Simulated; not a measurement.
SnPd$_{3}$, first-principles data

SnPd3 (Cu3Au type, Pm-3m), a = 3.9738 Å, b = 3.9738 Å, c = 3.9738 Å, α = 90.00°, β = 90.00°, γ = 90.00°.

Space group Pm-3m (No. 221), Cu3Au type; conventional cell a = b = c = 3.974 Å, α = β = γ = 90.00°.

Method: PBEsol in a plane-wave PAW code. Structure relaxed to zero pressure with the same functional. Other levels are named where they apply.

### Cell and energy

```yaml
volume_per_atom: 15.69 Å³
density: 11.59 g/cm³
Formation energy from the elements (no fitted shifts): -0.54 eV/atom
```

### Electronic structure

```yaml
electronic_character: metallic (no gap)
Density of states at the Fermi level: 0.16 states/eV per atom (mean over ±0.08 eV)
Gap with spin–orbit coupling: none (metallic)
```

### Mechanics

```yaml
Bulk modulus (Birch–Murnaghan fit): 179 GPa
Pressure derivative B′: 5.4
Elastic constants (relaxed ions, GPa): C11 = 246, C12 = 145, C44 = 82.6
mechanical_stability: stable (all eigenvalues of C positive)
hill_bulk_and_shear_moduli: 179 and 67.9 GPa
Young's modulus: 181 GPa
Poisson's ratio: 0.33
debye_temperature_from_the_elastic_constants: 323 K
```

### Charges

```yaml
bader_charges: Pd -0.30, Sn +0.89 e
```

Measured values beside these (the calculation is for a static lattice, so differences also hold thermal and zero-point effects unless the basis says static lattice):

| quantity | measured | PBEsol | basis and source |
|---|---|---|---|
| ΔH_f (eV/atom) | -0.60 | -0.54 | room temperature; 298 K; as given in Amanda Wang, Ryan Kingsbury, Matthew McDermott et al., Scientific Reports (2021), doi:10.1038/s41598-021-94550-5 |

The workflow started from an entry of the Crystallography Open Database (COD), which files this formula under 2 space groups. Its standing as an ambient phase is unchecked. Symmetry was held in the PBEsol relaxation; its stability against distortions is not shown here. No spin polarisation was allowed. As this level gives no gap, shear constants depend on the k-mesh and smearing (Fermi–Dirac, 0.1 eV here). The references are the lowest solids computed at this level, not always the standard phases. Scalar-relativistic: spin–orbit coupling is off unless named, which matters more the heavier the elements.

Potentials: the later of the program's two PAW sets.
